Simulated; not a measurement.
According to PBEsol in a plane-wave PAW code, GeO2 in the rutile structure (P4_2/mnm) relaxes to a = 4.428 Å, c = 2.884 Å. Ge has 6 nearest neighbours from 1.88 Å (octahedral); O has 3 nearest neighbours from 1.88 Å (trigonal planar). Its formation energy from the elements is -1698 meV/atom, with no fitted shifts.

It is gapped at this level: 1.56 eV (direct). The valence maximum lies at Γ and the conduction minimum at Γ. HSE06 on the same cell gives 3.54 eV. Gap from PBEsol with spin–orbit coupling: 1.56 eV. Electrons at the band edge weigh 0.20, 0.24, 0.24 mₑ (principal values). The hole mass is 1.1, 1.1, 1.8 mₑ (principal values).

An equation-of-state fit gives a bulk modulus of 217 GPa. The relaxed-ion elastic constants in GPa are C11 = 291, C12 = 172, C13 = 167, C33 = 536, C44 = 141, C66 = 244. The elastic constants imply a Debye temperature near 726 K. Perturbation theory gives ε∞ = 4.37 (xx = yy), 4.67 (zz). Letting the ions move raises it to ε0 = 15.6 (xx = yy), 11.1 (zz). Born charges are Ge +4.23, O -2.12 e. The phonon dispersion is stable (no imaginary branch). Without the LO–TO term the highest mode at Γ lies at 817 cm⁻¹.

Measured, for comparison: gap (eV) 4.68 [direct (forbidden), UV absorption; temperature not stated; as given in Kelsey A. Mengle, Sieun Chae, Emmanouil Kioupakis, Journal of Applied Physics (2019), arXiv:1905.10301] against 1.56 (1.56 with spin–orbit coupling); HSE06 3.54; a (Å) 4.397 [temperature not stated; as given in Shoichiro Saito, Tomoya Ono, Japanese Journal of Applied Physics (2011), arXiv:1008.4998] against 4.428; c (Å) 2.862 [room temperature; as given in Zenji Hiroi, Progress in Solid State Chemistry (2015), arXiv:1503.02262] against 2.884. The calculation is for a static lattice.

The PBEsol relaxation kept the symmetry of its start. The references are the lowest solids computed at this level, not always the standard phases (solids in place of the gases). Scalar-relativistic: spin–orbit coupling is off unless named, which matters more the heavier the elements.

Potentials: the earlier of the program's two PAW sets. The files were generated under PBE; for other functionals the program regenerates the frozen cores, and for LDA and PBEsol the local potential too.
